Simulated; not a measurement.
# AlP (triplet): correlated methods under varied settings at distance Al1–P2 = 3.568 Å

Aim: run AlP (triplet) at one geometry under a spread of methods and options, and see what each costs and gives.

Method: the settings change from run to run; program: unnamed code, Gaussian basis.

19 further runs of the same task are left out: 1 for a known fault of the program, 11 that didn't finish, 7 set aside as unsound or not needed.

## 1. The geometry

The geometry derives from a PBE0/def2-TZVP stationary point (not a proven minimum). One bond is set to the value named and the two fragments are kept rigid.

2 atoms, charge 0, spin multiplicity 3.

Atoms are counted from 1 here; the program's logs count them from 0.

No contacts short enough for the rule that draws bonds.

## 2. BCCD(T)/6-31G*

Contents of in.yaml:

```yaml
crystal:
  periodic: [false, false, false]
  atoms:
    - {symbol: Al, position_ang: [0.000000, 0.000000, 0.000000]}
    - {symbol: P, position_ang: [0.000000, 0.000000, 3.568000]}
basis:
  gaussian: {orbitals: "6-31G*", point_charges: [{charge: -0.50, position_ang: [3.589, -0.092, 0.442]}]}
magnetization: {spin_polarized: false, initial_magnetization: 2}
hamiltonian: {xc: {name: PBE0}}
correlation: {method: bccd_t, electrons: valence}
output: {forces: true}
```

Started as:

```bash
dft run in.yaml --threads 1 --pin off --events-out ev --progress --plain --max-ram 2393MiB
```

The program printed, shortened:

```text
Functional definition: PBE0
  name "PBE0"
  cite "Adamo & Barone, J. Chem. Phys. 110, 6158 (1999) doi:10.1063/1.478522"
  cite "Perdew, Burke & Ernzerhof, Phys. Rev. Lett. 77, 3865 (1996) doi:10.1103/PhysRevLett.77.3865"
  parent pbe
[...]
330 factors; integrals over basis functions are off by at most 3.4e-4 eV
[...]
mean field -15874.51670567 eV, -583.3777287995 hartree, gradient 4.6e-6 eV, S^2 2.000000; 4 other end points of the search recorded, 0 dependent functions left out
[...]
unrestricted determinant -15852.24919432 eV, -582.5594128507 hartree, S^2 2.7191
10 core orbitals not correlated: weight in the atoms' cores, before any rotation towards them, 1.000 or more for the frozen orbitals, at most 0.000 for the correlated occupied ones
reference -15851.35070472 eV, -582.5263939669 hartree; 5, 3 occupied and 23, 25 virtual orbitals, 330 factors
second order -3.10240883 eV of doubles, -0.18513731 eV of singles
cycle   1  -3.75861322 eV  change   -4.7e-1 eV  update   1.1e-1
[...]
cycle  27  -4.22722021 eV  change   -8.0e-8 eV  update   3.0e-7
perturbative correction -0.11586354 eV, -0.0042579066 hartree
[...]
Total energy: -15855.69378846 eV, -582.6859993507 hartree
Atom 0 at     0.000000     0.000000     0.000000 Å, force     0.232966    -0.005972     0.965780 eV/Å
Atom 1 at     0.000000     0.000000     3.568000 Å, force    -0.049674     0.001273    -0.893823 eV/Å
Dipole moment:     0.179972    -0.004613    -0.707336 e Å
```

It took 4.5 s on 1 thread of Arm Neoverse V1, shared host.

From the report: correlation -4.3431 eV; largest double amplitude 0.16.

## 3. CASCI(4,4)/6-31G

Contents of in.yaml:

```yaml
crystal:
  periodic: [false, false, false]
  atoms:
    - {symbol: Al, position_ang: [0.000000, 0.000000, 0.000000]}
    - {symbol: P, position_ang: [0.000000, 0.000000, 3.568000]}
basis:
  gaussian: {orbitals: 6-31G}
magnetization: {spin_polarized: false, initial_magnetization: 2}
hamiltonian: {pseudopotentials: {relativity: scalar}}
correlation: {active_space: {window: {electrons: 4, orbitals: 4}, fixed_orbitals: true, states: [{multiplicity: 3, weights: [0.5, 1, 1, 1]}, {multiplicity: 5, weights: [1]}]}}
scf: {lower_state_search: off}
output: {forces: true}
```

Same command.

The program printed, shortened:

```text
Functional definition: HF
  name "HF"
  cite "Fock, Z. Phys. 61, 126 (1930) doi:10.1007/BF01340294"
  parent pbe
[...]
491 factors; integrals over basis functions are off by at most 5.0e-8 eV
[...]
mean field -15881.85473914 eV, -583.6473965555 hartree, gradient 3.0e-6 eV, S^2 2.000000; 0 other end points of the search recorded, 0 dependent functions left out
reference -15881.85473914 eV, -583.6473965555 hartree; 15, 13 occupied and 11, 13 virtual orbitals, 491 factors
state -15881.85725459 eV, -583.6474889967 hartree
state -15881.02216339 eV, -583.6167999610 hartree
state -15880.52022241 eV, -583.5983539703 hartree
state -15880.04839651 eV, -583.5810146884 hartree
state -15880.81346500 eV, -583.6091304366 hartree
[...]
WARN: the results are in doubt because the space or a class takes a part of the degenerate orbitals at -0.0787 eV
Total energy: -15880.74063880 eV, -583.6064541233 hartree
Relativity: scalar
Atom 0 at     0.000000     0.000000     0.000000 Å, force    -0.000000    -0.000000     0.816279 eV/Å
Atom 1 at     0.000000     0.000000     3.568000 Å, force     0.000000     0.000000    -0.816279 eV/Å
Dipole moment:    -0.000000    -0.000000    -1.195188 e Å
In doubt: the space or a class takes a part of the degenerate orbitals at -0.0787 eV
Checks for a lower state left out: starts, cluster_reference, orbital_swaps, neighbouring_geometries, increment
```

It took 0.54 s on 1 thread of Arm Neoverse V1, shared host.

From the report: 8 determinants; active occupations (of the averaged states) 1.22, 1.21, 1.11, 0.46. Mind the lines of doubt at the end of the log.

## 4. CASSCF(4,4)/6-31G

Contents of in.yaml:

```yaml
crystal:
  periodic: [false, false, false]
  atoms:
    - {symbol: Al, position_ang: [0.000000, 0.000000, 0.000000]}
    - {symbol: P, position_ang: [0.000000, 0.000000, 3.568000]}
basis:
  gaussian: {orbitals: 6-31G}
magnetization: {spin_polarized: false, initial_magnetization: 2}
correlation: {active_space: {window: {electrons: 4, orbitals: 4}}}
```

The command is unchanged.

The program printed:

```text
Functional definition: HF
  name "HF"
  cite "Fock, Z. Phys. 61, 126 (1930) doi:10.1007/BF01340294"
  parent pbe
  exchange = exact_x
  correlation = 0
278 factors; integrals over basis functions are off by at most 1.3e-4 eV
mean field evaluation 1: about -15850.1531 eV, gradient 9.0e0 eV
mean field evaluation 2: about -15850.1537 eV, gradient 9.0e0 eV
mean field evaluation 4: about -15850.6802 eV, gradient 5.6e0 eV
mean field evaluation 8: about -15851.1338 eV, gradient 1.1e-1 eV
mean field evaluation 16: about -15849.2908 eV, gradient 1.2e-1 eV
mean field evaluation 32: about -15850.1980 eV, gradient 6.2e-1 eV
mean field evaluation 64: about -15850.0175 eV, gradient 2.7e0 eV
mean field evaluation 96: about -15850.2075 eV, gradient 8.5e-4 eV
mean field -15851.13323702 eV, -582.5184021765 hartree, gradient 1.8e-6 eV, S^2 2.000000; 11 other end points of the search recorded, 0 dependent functions left out
reference -15851.13323702 eV, -582.5184021765 hartree; 15, 13 occupied and 11, 13 virtual orbitals, 278 factors
state -15852.12535817 eV, -582.5548619564 hartree
Total energy: -15852.12535817 eV, -582.5548619564 hartree
```

Run time: 1 s. Hardware: 1 thread of Arm Neoverse V1, shared host.

From the report: 36 determinants; active occupations 1.68, 1.00, 1.00, 0.32.

## 5. CISD/STO-3G

Contents of in.yaml:

```yaml
crystal:
  periodic: [false, false, false]
  atoms:
    - {symbol: Al, position_ang: [0.000000, 0.000000, 0.000000]}
    - {symbol: P, position_ang: [0.000000, 0.000000, 3.568000]}
basis:
  gaussian: {orbitals: STO-3G, point_charges: [{charge: -0.50, position_ang: [3.513, -0.823, -0.579]}]}
magnetization: {spin_polarized: false, initial_magnetization: 2}
correlation: {active_space: {ras: {orbitals: [3, 2, 3], electrons: 8, max_holes: 2, max_particles: 2}, fixed_orbitals: true}}
accuracy: high
```

Launched as before.

The program printed:

```text
Functional definition: HF
  name "HF"
  cite "Fock, Z. Phys. 61, 126 (1930) doi:10.1007/BF01340294"
  parent pbe
  exchange = exact_x
  correlation = 0
273 factors; integrals over basis functions are off by at most 5.2e-9 eV
mean field evaluation 1: about -15662.7423 eV, gradient 8.1e0 eV
mean field evaluation 2: about -15662.7484 eV, gradient 8.0e0 eV
mean field evaluation 4: about -15647.1187 eV, gradient 2.6e1 eV
mean field evaluation 8: about -15663.5530 eV, gradient 4.4e0 eV
mean field evaluation 16: about -15664.7191 eV, gradient 4.2e-6 eV
mean field evaluation 32: about -15663.0122 eV, gradient 4.4e0 eV
mean field evaluation 64: about -15663.2752 eV, gradient 7.4e-1 eV
mean field evaluation 96: about -15664.7168 eV, gradient 5.2e-1 eV
mean field -15664.71909961 eV, -575.6678089825 hartree, gradient 2.4e-8 eV, S^2 2.000000; 10 other end points of the search recorded, 0 dependent functions left out
reference -15664.71909961 eV, -575.6678089825 hartree; 15, 13 occupied and 3, 5 virtual orbitals, 273 factors
state -15667.14905142 eV, -575.7571080645 hartree
Total energy: -15667.14905142 eV, -575.7571080645 hartree
```

It took 0.39 s on 1 thread of Arm Neoverse V1, shared host.

From the report: 928 determinants.

## 6. CASSCF(2,3)/6-31++G**

Contents of in.yaml:

```yaml
crystal:
  periodic: [false, false, false]
  atoms:
    - {symbol: Al, position_ang: [0.000000, 0.000000, 0.000000]}
    - {symbol: P, position_ang: [0.000000, 0.000000, 3.568000]}
basis:
  gaussian: {orbitals: "6-31++G**"}
magnetization: {spin_polarized: false, initial_magnetization: 2}
correlation: {active_space: {window: {electrons: 2, orbitals: 3}, states: [{multiplicity: 3, weights: [0.5, 0.5, 1]}], root: 0}}
```

Launched as before.

The program printed, shortened:

```text
Functional definition: HF
  name "HF"
  cite "Fock, Z. Phys. 61, 126 (1930) doi:10.1007/BF01340294"
  parent pbe
[...]
666 factors; integrals over basis functions are off by at most 2.4e-7 eV
[...]
mean field -15851.30159270 eV, -582.5245891336 hartree, gradient 1.8e-6 eV, S^2 2.000000; 11 other end points of the search recorded, 0 dependent functions left out
reference -15851.30159270 eV, -582.5245891336 hartree; 15, 13 occupied and 31, 33 virtual orbitals, 666 factors
state -15850.16752375 eV, -582.4829128684 hartree
state -15849.18612276 eV, -582.4468470472 hartree
state -15849.09299969 eV, -582.4434248374 hartree
Total energy: -15850.16752375 eV, -582.4829128684 hartree
```

Wall time 2.5 s (1 thread of Arm Neoverse V1, shared host).

From the report: 9 determinants; active occupations (of the averaged states) 0.75, 0.75, 0.50.

## 7. HF/def2-SVPD

Contents of in.yaml:

```yaml
crystal:
  periodic: [false, false, false]
  atoms:
    - {symbol: Al, position_ang: [0.000000, 0.000000, 0.000000]}
    - {symbol: P, position_ang: [0.000000, 0.000000, 3.568000]}
basis:
  gaussian: {orbitals: def2-SVPD}
magnetization: {spin_polarized: false, initial_magnetization: 2}
hamiltonian: {xc: hf}
output: {forces: true, orbitals: {seedname: orbitals}}
```

Launched as before.

The program printed, shortened:

```text
Functional definition: HF
  name "HF"
  cite "Fock, Z. Phys. 61, 126 (1930) doi:10.1007/BF01340294"
  parent pbe
[...]
427 factors; integrals over basis functions are off by at most 4.4e-4 eV
[...]
mean field -15846.98539041 eV, -582.3659716250 hartree, gradient 1.7e-5 eV, S^2 2.000000; 2 other end points of the search recorded, 0 dependent functions left out
[...]
reference -15846.98539041 eV, -582.3659716250 hartree; 15, 13 occupied and 33, 35 virtual orbitals, 427 factors
Total energy: -15846.98539041 eV, -582.3659716250 hartree
Atom 0 at     0.000000     0.000000     0.000000 Å, force    -0.000000    -0.000000     1.684343 eV/Å
Atom 1 at     0.000000     0.000000     3.568000 Å, force     0.000000     0.000000    -1.684343 eV/Å
Dipole moment:    -0.000000     0.000000    -1.252282 e Å
```

Run time: 0.78 s. Hardware: 1 thread of Arm Neoverse V1, shared host.

## 8. CCSDTQ on ROHF/STO-3G

Contents of in.yaml:

```yaml
crystal:
  periodic: [false, false, false]
  atoms:
    - {symbol: Al, position_ang: [0.000000, 0.000000, 0.000000]}
    - {symbol: P, position_ang: [0.000000, 0.000000, 3.568000]}
basis:
  gaussian: {orbitals: STO-3G, fitting: {mean_field: def2-universal-jkfit}}
magnetization: {spin_polarized: false, initial_magnetization: 2}
hamiltonian: {pseudopotentials: {relativity: scalar}}
correlation: {method: ccsdtq, electrons: outside_noble_gas, diis_vectors: 2}
```

The command is unchanged.

The program printed, shortened:

```text
Functional definition: HF
  name "HF"
  cite "Fock, Z. Phys. 61, 126 (1930) doi:10.1007/BF01340294"
  parent pbe
[...]
256 factors; integrals over basis functions are off by at most 8.1e-3 eV
[...]
mean field -15690.69807603 eV, -576.6225187568 hartree, gradient 1.2e-6 eV, S^2 2.000000; 21 other end points of the search recorded, 0 dependent functions left out
[...]
determinant -15690.69807603 eV, -576.6225187568 hartree, with singles and doubles -15693.19409627 eV, -576.7142458088 hartree
determinant -15689.99384223 eV, -576.5966386422 hartree, with singles and doubles -15691.11697505 eV, -576.6379130120 hartree
determinant -15689.52080094 eV, -576.5792546954 hartree, with singles and doubles -15690.61269586 eV, -576.6193810937 hartree
determinant -15689.48441833 eV, -576.5779176591 hartree, with singles and doubles -15691.11979419 eV, -576.6380166135 hartree
[...]
determinant -15690.69807603 eV, -576.6225187568 hartree, with singles and doubles -15693.66981238 eV, -576.7317280534 hartree
[...]
determinant -15690.06314910 eV, -576.5991856225 hartree, with singles and doubles -15693.15135684 eV, -576.7126751639 hartree
determinant -15690.06314910 eV, -576.5991856225 hartree, with singles and doubles -15693.67881707 eV, -576.7320589699 hartree
unrestricted determinant -15692.85677649 eV, -576.7018495355 hartree, S^2 2.9108
10 core orbitals not correlated: weight in the atoms' cores, before any rotation towards them, 1.000 or more for the frozen orbitals, at most 0.000 for the correlated occupied ones
reference -15690.69807603 eV, -576.6225187568 hartree; 5, 3 occupied and 3, 5 virtual orbitals, 256 factors
second order -1.36564751 eV of doubles, -0.03867881 eV of singles
cycle   1  -1.54637073 eV  change   -5.3e-1 eV  update   1.4e-1
[...]
cycle 229  -2.97509964 eV  change   -2.9e-9 eV  update   5.6e-7
WARN: these amplitudes may be one of several solutions (largest doubles amplitude 0.49, level shift 3.58 eV)
Total energy: -15693.67317567 eV, -576.7318516521 hartree
Relativity: scalar
```

It took 28 s on 1 thread of Arm Neoverse V1, shared host.

From the report: correlation -2.9751 eV; T1 0.145; largest double amplitude 0.49. The report flags that the cluster equations may have other roots.

## 9. BCCD(T) on ROHF/6-31G*

Contents of in.yaml:

```yaml
crystal:
  periodic: [false, false, false]
  atoms:
    - {symbol: Al, position_ang: [0.000000, 0.000000, 0.000000]}
    - {symbol: P, position_ang: [0.000000, 0.000000, 3.568000]}
basis:
  gaussian: {orbitals: "6-31G*"}
magnetization: {spin_polarized: false, initial_magnetization: 2}
correlation: {method: bccd_t, electrons: outside_noble_gas, diis_vectors: 4}
scf: {lower_state_search: full}
```

Launched as before.

The program printed, shortened:

```text
Functional definition: HF
  name "HF"
  cite "Fock, Z. Phys. 61, 126 (1930) doi:10.1007/BF01340294"
  parent pbe
[...]
330 factors; integrals over basis functions are off by at most 3.4e-4 eV
[...]
mean field -15851.25029473 eV, -582.5227039681 hartree, gradient 1.3e-6 eV, S^2 2.000000; 22 other end points of the search recorded, 0 dependent functions left out
[...]
determinant -15851.25029473 eV, -582.5227039681 hartree, with singles and doubles -15855.36774657 eV, -582.6740175323 hartree
determinant -15850.29757439 eV, -582.4876921414 hartree, with singles and doubles -15854.29169037 eV, -582.6344731962 hartree
determinant -15849.35146750 eV, -582.4529233542 hartree, with singles and doubles -15853.08036949 eV, -582.5899579749 hartree
determinant -15849.23897361 eV, -582.4487892803 hartree, with singles and doubles -15852.99954221 eV, -582.5869876272 hartree
[...]
determinant -15850.99650269 eV, -582.5133772824 hartree, with singles and doubles -15855.37391797 eV, -582.6742443269 hartree
determinant -15850.99650269 eV, -582.5133772824 hartree, with singles and doubles -15855.37576116 eV, -582.6743120629 hartree
determinant -15851.25029473 eV, -582.5227039681 hartree, with singles and doubles -15855.37337499 eV, -582.6742243729 hartree
unrestricted determinant -15852.02895889 eV, -582.5513193479 hartree, S^2 2.7484
10 core orbitals not correlated: weight in the atoms' cores, before any rotation towards them, 1.000 or more for the frozen orbitals, at most 0.000 for the correlated occupied ones
reference -15851.25029473 eV, -582.5227039681 hartree; 5, 3 occupied and 23, 25 virtual orbitals, 330 factors
second order -2.94541490 eV of doubles, -0.07438269 eV of singles
cycle   1  -4.17575642 eV  change   -5.3e-2 eV  update   4.8e-2
[...]
cycle  20  -4.17898536 eV  change    4.9e-6 eV  update   7.0e-6
perturbative correction -0.11444476 eV, -0.0042057674 hartree
Total energy: -15855.54372486 eV, -582.6804846150 hartree
```

Run time: 7 s. Hardware: 1 thread of Arm Neoverse V1, shared host.

From the report: correlation -4.2934 eV; largest double amplitude 0.16.

## 10. CCSDT(Q)/B on UHF/6-31G

Contents of in.yaml:

```yaml
crystal:
  periodic: [false, false, false]
  atoms:
    - {symbol: Al, position_ang: [0.000000, 0.000000, 0.000000]}
    - {symbol: P, position_ang: [0.000000, 0.000000, 3.568000]}
basis:
  gaussian: {orbitals: 6-31G, fitting: {mean_field: def2-universal-jkfit}}
magnetization: {spin_polarized: true, initial_magnetization: 2}
correlation: {method: ccsdt_q_b, electrons: all}
```

Launched as before.

The program printed, shortened:

```text
Functional definition: HF
  name "HF"
  cite "Fock, Z. Phys. 61, 126 (1930) doi:10.1007/BF01340294"
  parent pbe
[...]
256 factors; integrals over basis functions are off by at most 1.3e-3 eV
[...]
mean field -15851.90478423 eV, -582.5467560134 hartree, gradient 2.5e-6 eV, S^2 2.741613; 11 other end points of the search recorded, 0 dependent functions left out
determinant -15851.90478423 eV, -582.5467560134 hartree, with singles and doubles -15853.64879238 eV, -582.6108471309 hartree
determinant -15851.77558588 eV, -582.5420080618 hartree, with singles and doubles -15853.25764552 eV, -582.5964727489 hartree
determinant -15850.57088981 eV, -582.4977362978 hartree, with singles and doubles -15852.71912041 eV, -582.5766823160 hartree
determinant -15851.90478423 eV, -582.5467560134 hartree, with singles and doubles -15853.68874199 eV, -582.6123152519 hartree
determinant -15851.77558588 eV, -582.5420080618 hartree, with singles and doubles -15853.26559298 eV, -582.5967648125 hartree
reference -15851.90478423 eV, -582.5467560134 hartree; 15, 13 occupied and 11, 13 virtual orbitals, 256 factors
second order -1.09755060 eV of doubles, -0.00000000 eV of singles
cycle   1  -1.39794276 eV  change   -3.0e-1 eV  update   7.4e-2
[...]
cycle  28  -1.84732978 eV  change    1.0e-6 eV  update   5.4e-7
perturbative correction -0.00278822 eV, -0.0001024651 hartree
Total energy: -15853.75490222 eV, -582.6147465957 hartree
```

It took 44 s on 1 thread of Arm Neoverse V1, shared host; peak memory 1.1 GiB.

From the report: ⟨S²⟩ of the determinant 2.742 (pure triplet: 2.00); correlation -1.8501 eV; T1 0.044; largest double amplitude 0.25. The determinant is far from a pure spin state, so its energy mixes those of several spin states (harmless only where they are near-degenerate, as at dissociation).

## 11. The runs in one table

Where basis and cores are those of an earlier FCI/6-31G run (-15853.5808 eV), and the state is the same kind, the miss against it is given. † marks a result that the program doubts.

| level | correlated | functions | energy (eV) | from FCI (meV) | time |
| --- | --- | --- | --- | --- | --- |
| BCCD(T)/6-31G* (beside a point charge, on PBE0 orbitals) | valence | 38 | -15855.6938 |  | 4.5 s |
| CASCI(4,4)/6-31G (mean of several states, relativity set) † |  | 26 | -15880.7406 |  | 0.54 s |
| CASSCF(4,4)/6-31G |  | 26 | -15852.1254 | 1455.4 | 1 s |
| CISD/STO-3G (beside a point charge) | outside noble gas | 18 | -15667.1491 |  | 0.39 s |
| CASSCF(2,3)/6-31++G** (lowest root of an average) |  | 46 | -15850.1675 |  | 2.5 s |
| HF/def2-SVPD |  | 48 | -15846.9854 |  | 0.78 s |
| CCSDTQ on ROHF/STO-3G (relativity set) † | outside noble gas | 18 | -15693.6732 |  | 28 s |
| BCCD(T) on ROHF/6-31G* | outside noble gas | 38 | -15855.5437 |  | 7 s |
| CCSDT(Q)/B on UHF/6-31G | all | 26 | -15853.7549 |  | 44 s |

## 12. Results

| quantity | value |
| --- | --- |
| runs | 9 |
| quickest | CISD/STO-3G (beside a point charge), 0.39 s |
| slowest | CCSDT(Q)/B on UHF/6-31G, 44 s |

In words: Total energies in different bases, with other cores or another treatment of relativity can't be set against each other. CCSDT(Q)/B on UHF/6-31G took 113 times as long as CISD/STO-3G (beside a point charge); the jobs differ in more than the method. Hartree-Fock, CASSCF and CASCI lack dynamic correlation by design.
